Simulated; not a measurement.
# BSiN (singlet): correlated methods under varied settings at a displaced geometry (v2)

What do other methods and options give for BSiN (singlet) at this geometry, and how long do they take?

Program: an electronic-structure code, Gaussian basis. Level of theory: the settings change from run to run. These are calculated values, not measurements.

22 further runs of the same task are left out: 2 for a known fault of the program, 10 that didn't finish, 10 set aside as unsound or not needed.

### 1 The system

The geometry is a PBE0/def2-TZVP stationary point (not a proven minimum) with its atoms shifted at random (size 0.100 Å).

3 atoms, charge 0, spin multiplicity 1.

Atoms are counted from 1 here; the program's logs count them from 0.

Bond lengths: B1–N2 1.365 Å, N2–Si3 1.588 Å. Angles: B1–N2–Si3 170.2°.

### 2 CISD/def2-SVPD

The input, in.yaml:

```yaml
crystal:
  periodic: [false, false, false]
  atoms:
    - {symbol: B, position_ang: [0.084376, 0.005225, 1.431728]}
    - {symbol: N, position_ang: [-0.080498, 0.013599, 0.077097]}
    - {symbol: Si, position_ang: [-0.003878, -0.018825, -1.508825]}
basis:
  gaussian: {orbitals: def2-SVPD}
correlation: {active_space: {ras: {orbitals: [6, 0, 51], electrons: 12, max_holes: 2, max_particles: 2}, fixed_orbitals: true}}
scf: {lower_state_search: light}
output: {forces: true}
```

The run is started by

```console
$ dft run in.yaml --threads 1 --pin off --events-out ev --progress --plain --max-ram 2393MiB
```

The program printed:

```text
Functional definition: HF
  name "HF"
  cite "Fock, Z. Phys. 61, 126 (1930) doi:10.1007/BF01340294"
  parent pbe
  exchange = exact_x
  correlation = 0
623 factors; integrals over basis functions are off by at most 7.3e-4 eV
mean field evaluation 1: about -10005.9491 eV, gradient 3.9e1 eV
mean field evaluation 2: about -10005.9499 eV, gradient 3.9e1 eV
mean field evaluation 4: about -10009.7377 eV, gradient 2.7e0 eV
mean field evaluation 8: about -10009.7748 eV, gradient 8.3e-2 eV
mean field -10009.77485364 eV, -367.8524410022 hartree, gradient 1.2e-6 eV, S^2 0.000000; 0 other end points of the search recorded, 0 dependent functions left out
reference -10009.77485364 eV, -367.8524410022 hartree; 13, 13 occupied and 51, 51 virtual orbitals, 623 factors
state -10017.68983646 eV, -368.1433112559 hartree
the calculation of the forces begins
Total energy: -10017.68983646 eV, -368.1433112559 hartree
Atom 0 at     0.084376     0.005225     1.431728 Å, force    -0.010938     0.006988     0.409615 eV/Å
Atom 1 at    -0.080498     0.013599     0.077097 Å, force     0.058047    -0.013081    -0.309880 eV/Å
Atom 2 at    -0.003878    -0.018825    -1.508825 Å, force    -0.047109     0.006093    -0.099736 eV/Å
Dipole moment:    -0.035878    -0.010038    -1.215717 e Å
```

Wall time 24 s (1 thread of Intel Xeon at 2.50GHz, shared host); peak memory 0.4 GiB.

From the report: 69,225 determinants.

### 3 CISD/cc-pVDZ

The input, in.yaml:

```yaml
crystal:
  periodic: [false, false, false]
  atoms:
    - {symbol: B, position_ang: [0.084376, 0.005225, 1.431728]}
    - {symbol: N, position_ang: [-0.080498, 0.013599, 0.077097]}
    - {symbol: Si, position_ang: [-0.003878, -0.018825, -1.508825]}
basis:
  gaussian: {orbitals: cc-pVDZ, point_charges: [{charge: -1.00, position_ang: [2.884, 0.219, 0.908]}]}
correlation: {active_space: {ras: {orbitals: [6, 0, 33], electrons: 12, max_holes: 2, max_particles: 2}, fixed_orbitals: true}}
```

Same command.

The program printed:

```text
Functional definition: HF
  name "HF"
  cite "Fock, Z. Phys. 61, 126 (1930) doi:10.1007/BF01340294"
  parent pbe
  exchange = exact_x
  correlation = 0
454 factors; integrals over basis functions are off by at most 1.0e-3 eV
mean field evaluation 1: about -10010.4663 eV, gradient 3.8e1 eV
mean field evaluation 2: about -10010.4694 eV, gradient 3.8e1 eV
mean field evaluation 4: about -10014.0716 eV, gradient 2.9e0 eV
mean field evaluation 8: about -10014.1142 eV, gradient 4.5e-4 eV
mean field evaluation 16: about -10014.1140 eV, gradient 1.7e-1 eV
mean field -10014.11418431 eV, -368.0119084630 hartree, gradient 2.4e-6 eV, S^2 0.000000; 2 other end points of the search recorded, 0 dependent functions left out
reference -10014.11418431 eV, -368.0119084630 hartree; 13, 13 occupied and 33, 33 virtual orbitals, 454 factors
state -10021.81331561 eV, -368.2948463195 hartree
Total energy: -10021.81331561 eV, -368.2948463195 hartree
```

Wall time 7 s (1 thread of Intel Xeon at 2.50GHz, shared host).

From the report: 55,441 determinants.

### 4 BCCD(T) on UHF/def2-SVP

The input, in.yaml:

```yaml
crystal:
  periodic: [false, false, false]
  atoms:
    - {symbol: B, position_ang: [0.084376, 0.005225, 1.431728]}
    - {symbol: N, position_ang: [-0.080498, 0.013599, 0.077097]}
    - {symbol: Si, position_ang: [-0.003878, -0.018825, -1.508825]}
basis:
  gaussian: {orbitals: def2-SVP}
magnetization: {spin_polarized: true, initial_magnetization: 0}
correlation: {method: bccd_t, electrons: valence, diis_vectors: 4}
```

The command is unchanged.

The program printed, shortened:

```text
Functional definition: HF
  name "HF"
  cite "Fock, Z. Phys. 61, 126 (1930) doi:10.1007/BF01340294"
  parent pbe
[...]
452 factors; integrals over basis functions are off by at most 8.9e-4 eV
[...]
mean field -10009.62629519 eV, -367.8469815797 hartree, gradient 8.4e-6 eV, S^2 0.000000; 11 other end points of the search recorded, 0 dependent functions left out
determinant -10009.62629519 eV, -367.8469815797 hartree, with singles and doubles -10018.14067362 eV, -368.1598792158 hartree
determinant -10008.18847592 eV, -367.7941426963 hartree, with singles and doubles -10016.27213778 eV, -368.0912117902 hartree
determinant -10008.16577841 eV, -367.7933085783 hartree, with singles and doubles -10016.22548338 eV, -368.0894972727 hartree
7 core orbitals not correlated: weight in the atoms' cores, before any rotation towards them, 1.000 or more for the frozen orbitals, at most 0.000 for the correlated occupied ones
reference -10009.62629519 eV, -367.8469815797 hartree; 6, 6 occupied and 33, 33 virtual orbitals, 452 factors
second order -7.82174604 eV of doubles, -0.00000000 eV of singles
cycle   1  -8.47658786 eV  change    3.8e-2 eV  update   1.4e-2
[...]
cycle  10  -8.48576686 eV  change   -5.6e-6 eV  update   6.5e-6
perturbative correction -0.44608635 eV, -0.0163933708 hartree
Total energy: -10018.55814840 eV, -368.1752211309 hartree
```

Wall time 47 s (1 thread of Intel Xeon at 2.50GHz, shared host).

From the report: ⟨S²⟩ of the determinant 0.000 (pure singlet: 0.00); correlation -8.9319 eV; largest double amplitude 0.08.

### 5 MP2 on UHF/cc-pVDZ

Edit in.yaml of step 4 so:

```diff
@@ -7,4 +7,5 @@
 basis:
-  gaussian: {orbitals: def2-SVP}
+  gaussian: {orbitals: cc-pVDZ}
 magnetization: {spin_polarized: true, initial_magnetization: 0}
-correlation: {method: bccd_t, electrons: valence, diis_vectors: 4}
+correlation: {method: mp2, electrons: valence}
+output: {forces: true}
```

The command is unchanged.

The program printed, shortened:

```text
Functional definition: HF
  name "HF"
  cite "Fock, Z. Phys. 61, 126 (1930) doi:10.1007/BF01340294"
  parent pbe
[...]
454 factors; integrals over basis functions are off by at most 1.0e-3 eV
[...]
mean field -10013.95965044 eV, -368.0062294479 hartree, gradient 2.2e-6 eV, S^2 0.000000; 10 other end points of the search recorded, 0 dependent functions left out
7 core orbitals not correlated: weight in the atoms' cores, before any rotation towards them, 1.000 or more for the frozen orbitals, at most 0.000 for the correlated occupied ones
reference -10013.95965044 eV, -368.0062294479 hartree; 6, 6 occupied and 33, 33 virtual orbitals, 454 factors
second order -7.90848049 eV of doubles, -0.00000000 eV of singles
[...]
Total energy: -10021.86813093 eV, -368.2968607453 hartree
Atom 0 at     0.084376     0.005225     1.431728 Å, force     0.139526    -0.003872     1.395950 eV/Å
Atom 1 at    -0.080498     0.013599     0.077097 Å, force    -0.172924     0.024923    -0.167581 eV/Å
Atom 2 at    -0.003878    -0.018825    -1.508825 Å, force     0.033398    -0.021050    -1.228369 eV/Å
Dipole moment:    -0.044246    -0.006960    -1.078403 e Å
```

It took 17 s on 1 thread of Intel Xeon at 2.50GHz, shared host.

From the report: ⟨S²⟩ of the determinant 0.000 (pure singlet: 0.00).

### 6 BCCD(T)/def2-SVP

Edit in.yaml of step 5 so:

```diff
@@ -7,5 +7,6 @@
 basis:
-  gaussian: {orbitals: cc-pVDZ}
+  gaussian: {orbitals: def2-SVP}
 magnetization: {spin_polarized: true, initial_magnetization: 0}
-correlation: {method: mp2, electrons: valence}
+hamiltonian: {xc: {name: B3LYP}}
+correlation: {method: bccd_t, electrons: outside_noble_gas}
 output: {forces: true}
```

Launched as before.

The program printed, shortened:

```text
Functional definition: B3LYP
  name "B3LYP"
  cite "Stephens, Devlin, Chabalowski & Frisch, J. Phys. Chem. 98, 11623 (1994) doi:10.1021/j100096a001"
  cite "Becke, Phys. Rev. A 38, 3098 (1988) doi:10.1103/PhysRevA.38.3098"
  cite "Lee, Yang & Parr, Phys. Rev. B 37, 785 (1988) doi:10.1103/PhysRevB.37.785"
  cite "Vosko, Wilk & Nusair, Can. J. Phys. 58, 1200 (1980) doi:10.1139/p80-159"
[...]
452 factors; integrals over basis functions are off by at most 8.9e-4 eV
[...]
mean field -10037.82552663 eV, -368.8832842210 hartree, gradient 7.7e-6 eV, S^2 0.000000; 4 other end points of the search recorded, 0 dependent functions left out
7 core orbitals not correlated: weight in the atoms' cores, before any rotation towards them, 1.000 or more for the frozen orbitals, at most 0.000 for the correlated occupied ones
reference -10009.17679391 eV, -367.8304627126 hartree; 6, 6 occupied and 33, 33 virtual orbitals, 452 factors
second order -8.35783955 eV of doubles, -0.29485946 eV of singles
cycle   1  -8.34351697 eV  change    3.0e-1 eV  update   1.2e-1
[...]
cycle  17  -8.86802241 eV  change   -1.2e-7 eV  update   1.6e-7
perturbative correction -0.44721061 eV, -0.0164346869 hartree
[...]
Total energy: -10018.49202694 eV, -368.1727912121 hartree
Atom 0 at     0.084376     0.005225     1.431728 Å, force     0.068013     0.002067     0.987523 eV/Å
Atom 1 at    -0.080498     0.013599     0.077097 Å, force    -0.051660     0.002894    -0.403469 eV/Å
Atom 2 at    -0.003878    -0.018825    -1.508825 Å, force    -0.016353    -0.004961    -0.584054 eV/Å
Dipole moment:    -0.040840    -0.007501    -1.079054 e Å
```

Run time: 36 s. Hardware: 1 thread of Intel Xeon at 2.50GHz, shared host.

From the report: ⟨S²⟩ of the determinant 0.000 (pure singlet: 0.00); correlation -9.3152 eV; largest double amplitude 0.08.

### 7 BCCD on UHF/cc-pVDZ

Edit in.yaml of step 6 so:

```diff
@@ -7,6 +7,5 @@
 basis:
-  gaussian: {orbitals: def2-SVP}
+  gaussian: {orbitals: cc-pVDZ}
 magnetization: {spin_polarized: true, initial_magnetization: 0}
-hamiltonian: {xc: {name: B3LYP}}
-correlation: {method: bccd_t, electrons: outside_noble_gas}
+correlation: {method: bccd, electrons: outside_noble_gas}
 output: {forces: true}
```

Launched as before.

The program printed, shortened:

```text
Functional definition: HF
  name "HF"
  cite "Fock, Z. Phys. 61, 126 (1930) doi:10.1007/BF01340294"
  parent pbe
[...]
454 factors; integrals over basis functions are off by at most 1.0e-3 eV
[...]
mean field -10013.95965044 eV, -368.0062294479 hartree, gradient 2.2e-6 eV, S^2 0.000000; 13 other end points of the search recorded, 0 dependent functions left out
determinant -10013.95965044 eV, -368.0062294479 hartree, with singles and doubles -10022.56715731 eV, -368.3225494910 hartree
determinant -10012.47643575 eV, -367.9517223136 hartree, with singles and doubles -10020.63562276 eV, -368.2515669057 hartree
determinant -10012.45227698 eV, -367.9508344953 hartree, with singles and doubles -10020.59001519 eV, -368.2498908585 hartree
7 core orbitals not correlated: weight in the atoms' cores, before any rotation towards them, 1.000 or more for the frozen orbitals, at most 0.000 for the correlated occupied ones
reference -10013.95965044 eV, -368.0062294479 hartree; 6, 6 occupied and 33, 33 virtual orbitals, 454 factors
second order -7.90848049 eV of doubles, -0.00000000 eV of singles
cycle   1  -8.57156743 eV  change    3.6e-2 eV  update   1.5e-2
[...]
cycle   5  -8.58057528 eV  change    3.7e-9 eV  update   4.6e-9
[...]
Total energy: -10022.54022572 eV, -368.3215597733 hartree
Atom 0 at     0.084376     0.005225     1.431728 Å, force     0.130314    -0.003177     1.337900 eV/Å
Atom 1 at    -0.080498     0.013599     0.077097 Å, force    -0.130457     0.010643    -0.759934 eV/Å
Atom 2 at    -0.003878    -0.018825    -1.508825 Å, force     0.000142    -0.007466    -0.577966 eV/Å
Dipole moment:    -0.035999    -0.008281    -1.080739 e Å
```

It took 60 s on 1 thread of Intel Xeon at 2.50GHz, shared host.

From the report: ⟨S²⟩ of the determinant 0.000 (pure singlet: 0.00); correlation -8.5806 eV; largest double amplitude 0.08.

### 8 The runs in one table

Where basis and cores are those of an earlier RCCSDT(Q)/cc-pVDZ run (-10023.0451 eV), and the state is the same kind, the miss against it is given.

```tsv
level	correlated	functions	energy (eV)	from RCCSDT(Q) (meV)	time
CISD/def2-SVPD	outside noble gas	64	-10017.6898		24 s
CISD/cc-pVDZ (beside a point charge)	outside noble gas	46	-10021.8133		7 s
BCCD(T) on UHF/def2-SVP	valence	46	-10018.5581		47 s
MP2 on UHF/cc-pVDZ	valence	46	-10021.8681	1176.9	17 s
BCCD(T)/def2-SVP (on B3LYP orbitals)	outside noble gas	46	-10018.4920		36 s
BCCD on UHF/cc-pVDZ	outside noble gas	46	-10022.5402	504.9	60 s
```

### 9 Results

| quantity | value |
| --- | --- |
| runs | 6 |
| quickest | CISD/cc-pVDZ (beside a point charge), 7 s |
| slowest | BCCD on UHF/cc-pVDZ, 60 s |

Total energies in different bases, with other cores or another treatment of relativity can't be set against each other. BCCD on UHF/cc-pVDZ took 9 times as long as CISD/cc-pVDZ (beside a point charge); the jobs differ in more than the method. Among the correlated runs with a miss given, it spans +505 to +1177 meV.
